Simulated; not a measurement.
# CHNa (triplet): B3LYP, BHLYP, wB97M-V over a scan of the scale of all distances, cc-pVDZ

Aim: run CHNa (triplet) with these functionals over a scan of the scale of all distances, and hold them against the top wave-function level at the same points.

Method: cc-pVDZ, all electrons in the functionals; program: unnamed code, Gaussian basis.

To be run: B3LYP, BHLYP, wB97M-V, at 0.893; 1.000; 1.099; 1.290; 1.513; 1.723; 1.963; 2.406.

29 further runs of the same task are left out: 16 for a known fault of the program, 10 that didn't finish, 3 set aside as unsound or not needed. Runs told in other sessions of the task aren't counted.

## (1) What is computed

The geometry derives from a PBE0/def2-TZVP stationary point (not a proven minimum). All distances are scaled together.

3 atoms, charge 0, spin multiplicity 3.

Atoms are counted from 1 here; the program's logs count them from 0.

Bond lengths: C1–Na2 2.190 Å, C1–H3 1.102 Å. Angles: Na2–C1–H3 180.0°.

No dispersion term is added; wB97M-V holds VV10 nonlocal correlation. B3LYP takes the VWN-RPA correlation.

The geometry shown and the zero of energy belong to the point 1.000. The yardstick, FCI, and other wave-function levels (R restricted, U unrestricted, valence and pair active spaces) come from earlier runs.

## (2) B3LYP, 0.893

in.yaml reads:

```yaml
crystal:
  periodic: [false, false, false]
  atoms:
    - {symbol: C, position_ang: [0.000000, 0.000000, 0.323924]}
    - {symbol: Na, position_ang: [0.000000, 0.000000, -1.631942]}
    - {symbol: H, position_ang: [0.000000, 0.000000, 1.308018]}
basis:
  gaussian: {orbitals: cc-pVDZ}
magnetization: {spin_polarized: true, initial_magnetization: 2}
hamiltonian: {xc: {name: B3LYP}}
```

Launch:

```sh
$ dft run in.yaml --threads 1 --pin off --events-out ev --progress --plain --max-ram 2393MiB
```

Log (excerpt; [...] marks lines left out):

```text
Functional definition: B3LYP
  name "B3LYP"
  cite "Stephens, Devlin, Chabalowski & Frisch, J. Phys. Chem. 98, 11623 (1994) doi:10.1021/j100096a001"
  cite "Becke, Phys. Rev. A 38, 3098 (1988) doi:10.1103/PhysRevA.38.3098"
  cite "Lee, Yang & Parr, Phys. Rev. B 37, 785 (1988) doi:10.1103/PhysRevB.37.785"
  cite "Vosko, Wilk & Nusair, Can. J. Phys. 58, 1200 (1980) doi:10.1139/p80-159"
[...]
344 factors; integrals over basis functions are off by at most 3.8e-4 eV
[...]
mean field -5465.00367053 eV, -200.8351805794 hartree, gradient 3.7e-5 eV, S^2 2.009581; 0 other end points of the search recorded, 0 dependent functions left out
reference -5465.00390463 eV, -200.8351891826 hartree; 10, 8 occupied and 27, 29 virtual orbitals, 344 factors
Total energy: -5465.00390463 eV, -200.8351891826 hartree
```

Run time: 1.3 s. Hardware: 1 thread of Arm Neoverse V2, shared host.

From the report: ⟨S²⟩ of the determinant 2.010 (pure triplet: 2.00).

## (3) B3LYP, 1.000

in.yaml reads:

```yaml
crystal:
  periodic: [false, false, false]
  atoms:
    - {symbol: C, position_ang: [0.000000, 0.000000, 0.362737]}
    - {symbol: Na, position_ang: [0.000000, 0.000000, -1.827483]}
    - {symbol: H, position_ang: [0.000000, 0.000000, 1.464746]}
basis:
  gaussian: {orbitals: cc-pVDZ}
magnetization: {spin_polarized: true, initial_magnetization: 2}
hamiltonian: {xc: {name: B3LYP}}
```

Launched as before.

Log (excerpt; [...] marks lines left out):

```text
Functional definition: B3LYP
  name "B3LYP"
  cite "Stephens, Devlin, Chabalowski & Frisch, J. Phys. Chem. 98, 11623 (1994) doi:10.1021/j100096a001"
  cite "Becke, Phys. Rev. A 38, 3098 (1988) doi:10.1103/PhysRevA.38.3098"
  cite "Lee, Yang & Parr, Phys. Rev. B 37, 785 (1988) doi:10.1103/PhysRevB.37.785"
  cite "Vosko, Wilk & Nusair, Can. J. Phys. 58, 1200 (1980) doi:10.1139/p80-159"
[...]
344 factors; integrals over basis functions are off by at most 8.8e-4 eV
[...]
mean field -5465.62117338 eV, -200.8578733907 hartree, gradient 5.1e-5 eV, S^2 2.011383; 0 other end points of the search recorded, 0 dependent functions left out
reference -5465.62140656 eV, -200.8578819600 hartree; 10, 8 occupied and 27, 29 virtual orbitals, 344 factors
Total energy: -5465.62140656 eV, -200.8578819600 hartree
```

Run time: 1.3 s. Hardware: 1 thread of Arm Neoverse V2, shared host.

From the report: ⟨S²⟩ of the determinant 2.011 (pure triplet: 2.00).

## (4) B3LYP, 1.099

in.yaml reads:

```yaml
crystal:
  periodic: [false, false, false]
  atoms:
    - {symbol: C, position_ang: [0.000000, 0.000000, 0.398648]}
    - {symbol: Na, position_ang: [0.000000, 0.000000, -2.008404]}
    - {symbol: H, position_ang: [0.000000, 0.000000, 1.609756]}
basis:
  gaussian: {orbitals: cc-pVDZ}
magnetization: {spin_polarized: true, initial_magnetization: 2}
hamiltonian: {xc: {name: B3LYP}}
```

Same command.

Log (excerpt; [...] marks lines left out):

```text
Functional definition: B3LYP
  name "B3LYP"
  cite "Stephens, Devlin, Chabalowski & Frisch, J. Phys. Chem. 98, 11623 (1994) doi:10.1021/j100096a001"
  cite "Becke, Phys. Rev. A 38, 3098 (1988) doi:10.1103/PhysRevA.38.3098"
  cite "Lee, Yang & Parr, Phys. Rev. B 37, 785 (1988) doi:10.1103/PhysRevB.37.785"
  cite "Vosko, Wilk & Nusair, Can. J. Phys. 58, 1200 (1980) doi:10.1139/p80-159"
[...]
346 factors; integrals over basis functions are off by at most 4.9e-4 eV
[...]
mean field -5465.38567018 eV, -200.8492188076 hartree, gradient 2.8e-5 eV, S^2 2.014141; 6 other end points of the search recorded, 0 dependent functions left out
reference -5465.38590319 eV, -200.8492273707 hartree; 10, 8 occupied and 27, 29 virtual orbitals, 346 factors
Total energy: -5465.38590319 eV, -200.8492273707 hartree
```

Wall time 3.5 s (1 thread of Arm Neoverse V2, shared host).

From the report: ⟨S²⟩ of the determinant 2.014 (pure triplet: 2.00).

From 1.000: +22.7 kJ/mol.

## (5) B3LYP, 1.290

in.yaml reads:

```yaml
crystal:
  periodic: [false, false, false]
  atoms:
    - {symbol: C, position_ang: [0.000000, 0.000000, 0.467931]}
    - {symbol: Na, position_ang: [0.000000, 0.000000, -2.357453]}
    - {symbol: H, position_ang: [0.000000, 0.000000, 1.889522]}
basis:
  gaussian: {orbitals: cc-pVDZ}
magnetization: {spin_polarized: true, initial_magnetization: 2}
hamiltonian: {xc: {name: B3LYP}}
```

Launched as before.

Log (excerpt; [...] marks lines left out):

```text
Functional definition: B3LYP
  name "B3LYP"
  cite "Stephens, Devlin, Chabalowski & Frisch, J. Phys. Chem. 98, 11623 (1994) doi:10.1021/j100096a001"
  cite "Becke, Phys. Rev. A 38, 3098 (1988) doi:10.1103/PhysRevA.38.3098"
  cite "Lee, Yang & Parr, Phys. Rev. B 37, 785 (1988) doi:10.1103/PhysRevB.37.785"
  cite "Vosko, Wilk & Nusair, Can. J. Phys. 58, 1200 (1980) doi:10.1139/p80-159"
[...]
344 factors; integrals over basis functions are off by at most 1.3e-3 eV
[...]
mean field -5464.14476232 eV, -200.8036162851 hartree, gradient 9.4e-6 eV, S^2 2.021712; 4 other end points of the search recorded, 0 dependent functions left out
reference -5464.14499763 eV, -200.8036249322 hartree; 10, 8 occupied and 27, 29 virtual orbitals, 344 factors
Total energy: -5464.14499763 eV, -200.8036249322 hartree
```

Run time: 3 s. Hardware: 1 thread of Arm Neoverse V2, shared host.

From the report: ⟨S²⟩ of the determinant 2.022 (pure triplet: 2.00).

From 1.000: +142.5 kJ/mol.

## (6) B3LYP, 1.513

in.yaml reads:

```yaml
crystal:
  periodic: [false, false, false]
  atoms:
    - {symbol: C, position_ang: [0.000000, 0.000000, 0.548821]}
    - {symbol: Na, position_ang: [0.000000, 0.000000, -2.764982]}
    - {symbol: H, position_ang: [0.000000, 0.000000, 2.216161]}
basis:
  gaussian: {orbitals: cc-pVDZ}
magnetization: {spin_polarized: true, initial_magnetization: 2}
hamiltonian: {xc: {name: B3LYP}}
```

Same command.

Log (excerpt; [...] marks lines left out):

```text
Functional definition: B3LYP
  name "B3LYP"
  cite "Stephens, Devlin, Chabalowski & Frisch, J. Phys. Chem. 98, 11623 (1994) doi:10.1021/j100096a001"
  cite "Becke, Phys. Rev. A 38, 3098 (1988) doi:10.1103/PhysRevA.38.3098"
  cite "Lee, Yang & Parr, Phys. Rev. B 37, 785 (1988) doi:10.1103/PhysRevB.37.785"
  cite "Vosko, Wilk & Nusair, Can. J. Phys. 58, 1200 (1980) doi:10.1139/p80-159"
[...]
346 factors; integrals over basis functions are off by at most 1.4e-3 eV
[...]
mean field -5462.62225984 eV, -200.7476653508 hartree, gradient 2.3e-5 eV, S^2 2.018338; 10 other end points of the search recorded, 0 dependent functions left out
reference -5462.62251757 eV, -200.7476748221 hartree; 10, 8 occupied and 27, 29 virtual orbitals, 346 factors
Total energy: -5462.62251757 eV, -200.7476748221 hartree
```

Wall time 5.5 s (1 thread of Arm Neoverse V2, shared host).

From the report: ⟨S²⟩ of the determinant 2.018 (pure triplet: 2.00).

From 1.000: +289.3 kJ/mol.

## (7) B3LYP, 1.723

in.yaml reads:

```yaml
crystal:
  periodic: [false, false, false]
  atoms:
    - {symbol: C, position_ang: [0.000000, 0.000000, 0.624996]}
    - {symbol: Na, position_ang: [0.000000, 0.000000, -3.148753]}
    - {symbol: H, position_ang: [0.000000, 0.000000, 2.523757]}
basis:
  gaussian: {orbitals: cc-pVDZ}
magnetization: {spin_polarized: true, initial_magnetization: 2}
hamiltonian: {xc: {name: B3LYP}}
```

The command is unchanged.

Log (excerpt; [...] marks lines left out):

```text
Functional definition: B3LYP
  name "B3LYP"
  cite "Stephens, Devlin, Chabalowski & Frisch, J. Phys. Chem. 98, 11623 (1994) doi:10.1021/j100096a001"
  cite "Becke, Phys. Rev. A 38, 3098 (1988) doi:10.1103/PhysRevA.38.3098"
  cite "Lee, Yang & Parr, Phys. Rev. B 37, 785 (1988) doi:10.1103/PhysRevB.37.785"
  cite "Vosko, Wilk & Nusair, Can. J. Phys. 58, 1200 (1980) doi:10.1139/p80-159"
[...]
345 factors; integrals over basis functions are off by at most 9.0e-4 eV
[...]
mean field -5461.56659032 eV, -200.7088702114 hartree, gradient 5.5e-6 eV, S^2 2.112961; 11 other end points of the search recorded, 0 dependent functions left out
reference -5461.56685802 eV, -200.7088800491 hartree; 10, 8 occupied and 27, 29 virtual orbitals, 345 factors
Total energy: -5461.56685802 eV, -200.7088800491 hartree
```

Wall time 9 s (1 thread of Arm Neoverse V2, shared host).

From the report: ⟨S²⟩ of the determinant 2.113 (pure triplet: 2.00).

From 1.000: +391.2 kJ/mol.

## (8) B3LYP, 1.963

in.yaml reads:

```yaml
crystal:
  periodic: [false, false, false]
  atoms:
    - {symbol: C, position_ang: [0.000000, 0.000000, 0.712053]}
    - {symbol: Na, position_ang: [0.000000, 0.000000, -3.587349]}
    - {symbol: H, position_ang: [0.000000, 0.000000, 2.875296]}
basis:
  gaussian: {orbitals: cc-pVDZ}
magnetization: {spin_polarized: true, initial_magnetization: 2}
hamiltonian: {xc: {name: B3LYP}}
```

Same command.

Log (excerpt; [...] marks lines left out):

```text
Functional definition: B3LYP
  name "B3LYP"
  cite "Stephens, Devlin, Chabalowski & Frisch, J. Phys. Chem. 98, 11623 (1994) doi:10.1021/j100096a001"
  cite "Becke, Phys. Rev. A 38, 3098 (1988) doi:10.1103/PhysRevA.38.3098"
  cite "Lee, Yang & Parr, Phys. Rev. B 37, 785 (1988) doi:10.1103/PhysRevB.37.785"
  cite "Vosko, Wilk & Nusair, Can. J. Phys. 58, 1200 (1980) doi:10.1139/p80-159"
[...]
342 factors; integrals over basis functions are off by at most 2.1e-3 eV
[...]
mean field -5460.79101109 eV, -200.6803682004 hartree, gradient 9.6e-6 eV, S^2 2.448881; 18 other end points of the search recorded, 0 dependent functions left out
reference -5460.79128544 eV, -200.6803782825 hartree; 10, 8 occupied and 27, 29 virtual orbitals, 342 factors
Total energy: -5460.79128544 eV, -200.6803782825 hartree
```

Wall time 11 s (1 thread of Arm Neoverse V2, shared host).

From the report: ⟨S²⟩ of the determinant 2.449 (pure triplet: 2.00).

From 1.000: +466.0 kJ/mol.

## (9) B3LYP, 2.406

in.yaml reads:

```yaml
crystal:
  periodic: [false, false, false]
  atoms:
    - {symbol: C, position_ang: [0.000000, 0.000000, 0.872745]}
    - {symbol: Na, position_ang: [0.000000, 0.000000, -4.396924]}
    - {symbol: H, position_ang: [0.000000, 0.000000, 3.524179]}
basis:
  gaussian: {orbitals: cc-pVDZ}
magnetization: {spin_polarized: true, initial_magnetization: 2}
hamiltonian: {xc: {name: B3LYP}}
```

Launched as before.

Log (excerpt; [...] marks lines left out):

```text
Functional definition: B3LYP
  name "B3LYP"
  cite "Stephens, Devlin, Chabalowski & Frisch, J. Phys. Chem. 98, 11623 (1994) doi:10.1021/j100096a001"
  cite "Becke, Phys. Rev. A 38, 3098 (1988) doi:10.1103/PhysRevA.38.3098"
  cite "Lee, Yang & Parr, Phys. Rev. B 37, 785 (1988) doi:10.1103/PhysRevB.37.785"
  cite "Vosko, Wilk & Nusair, Can. J. Phys. 58, 1200 (1980) doi:10.1139/p80-159"
[...]
344 factors; integrals over basis functions are off by at most 6.5e-4 eV
[...]
mean field -5460.16360705 eV, -200.6573115272 hartree, gradient 7.6e-6 eV, S^2 2.826585; 17 other end points of the search recorded, 0 dependent functions left out
reference -5460.16389592 eV, -200.6573221430 hartree; 10, 8 occupied and 27, 29 virtual orbitals, 344 factors
Total energy: -5460.16389592 eV, -200.6573221430 hartree
```

Wall time 13 s (1 thread of Arm Neoverse V2, shared host).

From the report: ⟨S²⟩ of the determinant 2.827 (pure triplet: 2.00). The determinant of B3LYP (⟨S²⟩ 2.83) is far from a pure spin state, so its energy mixes those of several spin states; that is harmless only where they are near-degenerate.

From 1.000: +526.6 kJ/mol.

## (10) BHLYP, 0.893

in.yaml reads:

```yaml
crystal:
  periodic: [false, false, false]
  atoms:
    - {symbol: C, position_ang: [0.000000, 0.000000, 0.323924]}
    - {symbol: Na, position_ang: [0.000000, 0.000000, -1.631942]}
    - {symbol: H, position_ang: [0.000000, 0.000000, 1.308018]}
basis:
  gaussian: {orbitals: cc-pVDZ}
magnetization: {spin_polarized: true, initial_magnetization: 2}
hamiltonian: {xc: {name: BHLYP}}
```

Same command.

Log (excerpt; [...] marks lines left out):

```text
Functional definition: BHLYP
  name "BHLYP"
  cite "Becke, J. Chem. Phys. 98, 1372 (1993) doi:10.1063/1.464304"
  cite "Becke, Phys. Rev. A 38, 3098 (1988) doi:10.1103/PhysRevA.38.3098"
  cite "Lee, Yang & Parr, Phys. Rev. B 37, 785 (1988) doi:10.1103/PhysRevB.37.785"
[...]
344 factors; integrals over basis functions are off by at most 3.8e-4 eV
[...]
mean field -5463.85522741 eV, -200.7929760731 hartree, gradient 3.6e-5 eV, S^2 2.010607; 0 other end points of the search recorded, 0 dependent functions left out
reference -5463.85538604 eV, -200.7929819029 hartree; 10, 8 occupied and 27, 29 virtual orbitals, 344 factors
Total energy: -5463.85538604 eV, -200.7929819029 hartree
```

Run time: 1.3 s. Hardware: 1 thread of Arm Neoverse V2, shared host.

From the report: ⟨S²⟩ of the determinant 2.011 (pure triplet: 2.00).

## (11) BHLYP, 1.000

in.yaml reads:

```yaml
crystal:
  periodic: [false, false, false]
  atoms:
    - {symbol: C, position_ang: [0.000000, 0.000000, 0.362737]}
    - {symbol: Na, position_ang: [0.000000, 0.000000, -1.827483]}
    - {symbol: H, position_ang: [0.000000, 0.000000, 1.464746]}
basis:
  gaussian: {orbitals: cc-pVDZ}
magnetization: {spin_polarized: true, initial_magnetization: 2}
hamiltonian: {xc: {name: BHLYP}}
```

The command is unchanged.

Log (excerpt; [...] marks lines left out):

```text
Functional definition: BHLYP
  name "BHLYP"
  cite "Becke, J. Chem. Phys. 98, 1372 (1993) doi:10.1063/1.464304"
  cite "Becke, Phys. Rev. A 38, 3098 (1988) doi:10.1103/PhysRevA.38.3098"
  cite "Lee, Yang & Parr, Phys. Rev. B 37, 785 (1988) doi:10.1103/PhysRevB.37.785"
[...]
344 factors; integrals over basis functions are off by at most 8.8e-4 eV
[...]
mean field -5464.43340293 eV, -200.8142236315 hartree, gradient 5.8e-5 eV, S^2 2.012995; 0 other end points of the search recorded, 0 dependent functions left out
reference -5464.43356198 eV, -200.8142294768 hartree; 10, 8 occupied and 27, 29 virtual orbitals, 344 factors
Total energy: -5464.43356198 eV, -200.8142294768 hartree
```

It took 1.3 s on 1 thread of Arm Neoverse V2, shared host.

From the report: ⟨S²⟩ of the determinant 2.013 (pure triplet: 2.00).

(Continued in part 2 of 3.)
